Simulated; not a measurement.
Problem. BaSnO$_{3}$ (cubic perovskite, Pm-3m) is relaxed with plane-wave PAW LDA. What lattice parameters of the conventional cell result?

Solution. a = 4.083 Å.

Problem. Is it a metal or does it have a gap at this level?

Solution. A gap of 1.14 eV, indirect.

Measured, for comparison: gap (eV) 2.95 [indirect, from the absorption edge of a single crystal; temperature not stated; as given in Hyung Joon Kim, Useong Kim, Tai Hoon Kim et al., Physical Review B (2012), arXiv:1207.0764] against 1.14 (no spin–orbit coupling); a (Å) 4.116 [temperature not stated; as given in Woong-Jhae Lee, Hyung Joon Kim, Jeonghun Kang et al., Annual Review of Materials Research (2017), arXiv:1707.09778] against 4.083. The calculation is for a static lattice.

Symmetry was held in the LDA relaxation; phonons on a q-mesh show no instability. Scalar-relativistic: spin–orbit coupling is off unless named, which matters more the heavier the elements.

Potentials: the later of the program's two PAW sets.
